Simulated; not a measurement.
A calculation on 2H MoTe2 returned lattice constant a 3.557 Å, lattice parameter c 15.342 Å, equilibrium volume per atom 28.19 Å³/atom, bulk modulus 4.86 GPa.

For reference: lattice constant a 3.518 Å (measured, 300 K, not corrected to a static lattice; as tabulated in arXiv:1605.07067); lattice parameter c 13.974 Å (measured, 300 K, not corrected to a static lattice; as tabulated in arXiv:1605.07067).

Question: Which level of theory produced these numbers?
A) PBE-D3(BJ)
B) PBEsol+SOC
C) PBE
D) r²SCAN

Answer: C, PBE

The others give: PBEsol+SOC 3.495 Å, 13.996 Å, 24.68 Å³/atom, 29.6 GPa; PBE-D3(BJ) 3.497 Å, 13.695 Å, 24.17 Å³/atom, 44.5 GPa; r²SCAN 3.563 Å, 14.731 Å, 27.01 Å³/atom, 17.2 GPa.

Unless a cell is named, each level is at its own relaxed cell (PBE 28.02, PBE-D3(BJ) 24.17, PBEsol+SOC 24.68, r²SCAN 27.00 Å³/atom). The equilibrium volumes and bulk moduli come from equation-of-state fits. PBE's energy curve is so shallow that its fitted volume (28.19 Å³/atom) misses that of the relaxed cell, and its bulk modulus is only rough.

Caveats: for a layered or molecular solid the relaxed cell lies over 5 % above the published volume, where the minimum can be shallow (r²SCAN, PBE); the cell comes from a level without a dispersion term, which matters for the spacing of layers, chains or molecules (PBEsol+SOC, r²SCAN, PBE). The program's density-functional and Hartree–Fock values are scalar-relativistic unless marked +SOC, with PAW data made under PBE.
